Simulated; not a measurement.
**Computed properties of AlNi**

AlNi:
```
CELL_PARAMETERS angstrom
      2.86330     0.00000     0.00000
      0.00000     2.86330     0.00000
      0.00000     0.00000     2.86330
ATOMIC_POSITIONS crystal
  Al 0.00000 0.00000 0.00000
  Ni 0.50000 0.50000 0.50000
```

Space group Pm-3m (No. 221), CsCl type; conventional cell a = b = c = 2.8633 Å, α = β = γ = 90.00°.

Method: plane-wave PAW r²SCAN. Geometry: relaxed at this level of theory. Other levels are named where they apply.

**Cell and energy**

```json
{
 "volume_per_atom": "11.74 Å³",
 "density": "6.06 g/cm³",
 "Formation energy from the elements (no fitted shifts)": "-65 kJ/mol of atoms"
}
```

**Electronic structure**

```json
{
 "electronic_character": "metallic (no gap)",
 "Density of states at the Fermi level": "0.40 states/eV per atom (mean over ±0.08 eV)"
}
```

**Magnetism**

```json
{
 "magnetic_order": "non-magnetic (starting moments vanished)"
}
```

**Mechanics**

```json
{
 "Bulk modulus (Birch–Murnaghan fit)": "176 GPa",
 "Pressure derivative B′": "4.3"
}
```

**Charges**

```json
{
  "bader_charges": "Al +1.88, Ni -1.88 e"
}
```

Measured values beside these (the calculation is for a static lattice, so differences also hold thermal and zero-point effects unless the basis says static lattice):

| quantity | measured | r²SCAN | basis and source |
|---|---|---|---|
| a (Å) | 2.882 | 2.863 | static lattice; 0 K; as given in H. Levämäki, M. P. J. Punkkinen, K. Kokko et al., Physical Review B (2014), arXiv:1402.3671 |
| B₀ (GPa) | 156 | 176 | room temperature; as given in arXiv:1910.09660 |
| ΔH_f (eV/atom) | -0.64 | -0.68 | room temperature; 298 K; as given in Amanda Wang, Ryan Kingsbury, Matthew McDermott et al., Scientific Reports (2021), doi:10.1038/s41598-021-94550-5 |

The cell was relaxed with r²SCAN under the symmetry of its start. The workflow began spin-polarised and lost its moments. The references are the lowest solids computed at this level, not always the standard phases.

Potentials: the later of the program's two PAW sets.
